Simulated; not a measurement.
In DFT-HSE06 with PAW potentials, BN in the zinc blende structure (F-43m) relaxes to a = 3.596 Å. B has 4 nearest neighbours from 1.56 Å (tetrahedral); N has 4 nearest neighbours from 1.56 Å (tetrahedral).

The Kohn–Sham gap is 5.80 eV (indirect). The valence maximum lies at Γ and the conduction minimum at X (3 equivalent valleys).

The bulk modulus is 403 GPa. Bader charges are B +2.24, N -2.24 e.

Measured, for comparison: gap (eV) 6.20 [room temperature; 300 K; as given in arXiv:1206.3780] against 5.80; a (Å) 3.593 [static lattice; 0 K; as given in Tamar Goldzak, Xiao Wang, Hong-Zhou Ye et al., The Journal of Chemical Physics (2022), arXiv:2208.04865] against 3.596; B₀ (GPa) 410 [static lattice; 0 K; as given in Daniel Mejia-Rodriguez, S. B. Trickey, Physical review. B. (2018), arXiv:1807.09216] against 403. The calculation is for a static lattice.

The HSE06 relaxation kept the symmetry of its start. The hybrid was solved on a coarse mesh, the path and, where they were found, the r²SCAN edge points; its band edges are the extreme levels among these.

Potentials: the earlier of the program's two PAW sets. The files were generated under PBE; for other functionals the program regenerates the frozen cores, and for LDA and PBEsol the local potential too.
